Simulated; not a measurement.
In DFT-PBE+D3(BJ) with PAW potentials, Ca in the fcc (Cu type) structure (Fm-3m) relaxes to a = 5.435 Å. Ca has 12 nearest neighbours from 3.84 Å (cuboctahedral).

Electronic character: metallic (no gap).

An equation-of-state fit gives a bulk modulus of 18.3 GPa. The relaxed-ion elastic constants in GPa are C11 = 23.3, C12 = 16.2, C44 = 16.9. The elastic constants imply a Debye temperature near 228 K.

Measured, for comparison: a (Å) 5.553 [static lattice; 0 K; as given in Gábor I. Csonka, John P. Perdew, Adrienn Ruzsinszky et al., Physical Review B (2009), arXiv:0903.4037] against 5.435; B₀ (GPa) 18.6 [static lattice; 0 K; sources disagree; as given in H. Levämäki, M. P. J. Punkkinen, K. Kokko et al., Physical Review B (2014), arXiv:1402.3671] against 18.3; C44 (GPa) 16.0 [temperature not stated; as given in Travis E. Jones, Mark E. Eberhart, Dennis P. Clougherty, Physical Review Letters (2010), arXiv:1012.0803] against 16.9. The calculation is for a static lattice.

The cell was relaxed with PBE+D3(BJ) under the symmetry of its start. The pairwise dispersion correction was not fitted to metals. As this level gives no gap, shear constants depend on the k-mesh and smearing (Fermi–Dirac, 0.1 eV here).

Potentials: the later of the program's two PAW sets.
